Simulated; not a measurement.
We consider hematite (α-Fe2O3), described by PBEsol-D3(BJ) (plane waves, PAW).

Numerical settings: plane-wave cutoff 520 eV, 8×8×8 k mesh, Fermi–Dirac smearing 0.01 eV, spin-polarised with opposed moments, scalar-relativistic PAW data made under PBE.

Cell (relaxed at this level):

```cif
data_Fe4O6
_chemical_formula_sum 'Fe4 O6'
_space_group_name_H-M_alt 'P 1'
_space_group_IT_number 1
_cell_length_a 5.33607
_cell_length_b 5.33607
_cell_length_c 5.33607
_cell_angle_alpha 54.628
_cell_angle_beta 54.628
_cell_angle_gamma 54.628
loop_
_space_group_symop_operation_xyz
  'x, y, z'
loop_
_atom_site_label
_atom_site_type_symbol
_atom_site_fract_x
_atom_site_fract_y
_atom_site_fract_z
_atom_site_occupancy
Fe1 Fe 0.85459 0.85459 0.85459 1
Fe2 Fe 0.35459 0.35459 0.35459 1
Fe3 Fe 0.14541 0.14541 0.14541 1
Fe4 Fe 0.64541 0.64541 0.64541 1
O1 O 0.44061 0.05939 0.75000 1
O2 O 0.05939 0.75000 0.44061 1
O3 O 0.55939 0.94061 0.25000 1
O4 O 0.25000 0.55939 0.94061 1
O5 O 0.94061 0.25000 0.55939 1
O6 O 0.75000 0.44061 0.05939 1
```
Starting moments (μB, in the order of the record's atoms Fe Fe Fe Fe O O O O O O): 5.0 -5.0 5.0 -5.0 0.0 0.0 0.0 0.0 0.0 0.0.

Task: Estimate the direct gap at Γ, bulk modulus, smallest direct gap on the k points sampled, magnetic moment (largest site, within a sphere) and band gap that the calculation returns.

Result: 
* **direct gap at Γ**: 0.95 eV
* **bulk modulus**: 170 GPa
* **smallest direct gap on the k points sampled**: 0.34 eV
* **magnetic moment (largest site, within a sphere)**: 3.08 μB
* **band gap**: 0.32 eV

Measured, for comparison: band gap 2.6 eV (temperature not stated, no zero-point or thermal correction, photoemission and inverse photoemission; as tabulated in Parkinson (2016), arXiv:1602.06774); bulk modulus 204 GPa (300 K, copied from a table, unchecked, no zero-point or thermal correction, our sources range from 204 to 231; as tabulated in BurnMan's mineral tables). Computed (rounded) less measured: band gap -2.28 eV, bulk modulus not scored (sources differ).

Note: without U or exact exchange, gaps and moments of open d shells tend to come out too small; the bulk modulus comes from volumes at which shape and atoms were relaxed.

Moments are spin moments.

The program is a code for electronic structure.
